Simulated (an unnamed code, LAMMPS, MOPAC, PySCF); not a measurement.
Ladder of methods for the equilibrium lattice constant a of rock-salt MgO

Reference value: 4.189 Å (measured, static lattice: zero-point anharmonic expansion removed; as tabulated in Mejia-Rodriguez and Trickey (2018), arXiv:1807.09216).

```json
[
 {"level (code)": "ionic model bush1994 (shell model, LAMMPS)", "value (Å)": "4.206", "error (%)": "+0.41"},
 {"level (code)": "MNDO semi-empirical Hartree-Fock (MOPAC)", "value (Å)": "4.626", "error (%)": "+10.4"},
 {"level (code)": "PBE (unnamed code)", "value (Å)": "4.254", "error (%)": "+1.55"},
 {"level (code)": "PBE-D3(BJ) (unnamed code)", "value (Å)": "4.208", "error (%)": "+0.45"},
 {"level (code)": "r²SCAN (unnamed code)", "value (Å)": "4.204", "error (%)": "+0.36"},
 {"level (code)": "B3LYP (VWN-RPA form) (unnamed code)", "value (Å)": "4.223", "error (%)": "+0.81"},
 {"level (code)": "Hartree–Fock (unnamed code)", "value (Å)": "4.184", "error (%)": "-0.12"},
 {"level (code)": "MP2 (PySCF)", "value (Å)": "4.247 ± 0.02", "error (%)": "+1.38"},
 {"level (code)": "CCSD (PySCF)", "value (Å)": "4.225 ± 0.02", "error (%)": "+0.86"}
]
```

Once the reference is moved by up to 0.12 % (a margin picked here for doubts on the reference and the settings) and values within 0.10 % count as equal, the nearest can be Hartree–Fock (-0.12 %), r²SCAN (+0.36 %), ionic model bush1994 (+0.41 %) or PBE-D3(BJ) (+0.45 %). Farthest off among them: MNDO semi-empirical Hartree-Fock (MOPAC) (+10.4 %). Within 2 %: ionic model bush1994, PBE, PBE-D3(BJ), r²SCAN, B3LYP (VWN-RPA form), Hartree–Fock, MP2, CCSD.

A ± on a computed value is a rough bar: the spread of its extrapolation, a floor set from checks against published values, or a statistical error. MNDO semi-empirical Hartree-Fock (MOPAC): the cell moved over 20 % in volume from its start. MNDO semi-empirical Hartree-Fock (MOPAC): the method was fitted mainly to molecules. MNDO semi-empirical Hartree-Fock (MOPAC): the run uses a supercell at the zone centre in place of a k mesh. Cutoffs and k meshes differ between the levels. The unnamed code's density-functional and Hartree–Fock values are scalar-relativistic unless marked +SOC, with PAW data made under PBE.

Empirical potentials (ionic model bush1994) are fitted to chosen data: where that held the value shown, agreement is built in, and what lay outside the fit can be far off.

Differences are worked out from the printed values.

The unnamed code is a first-principles code.
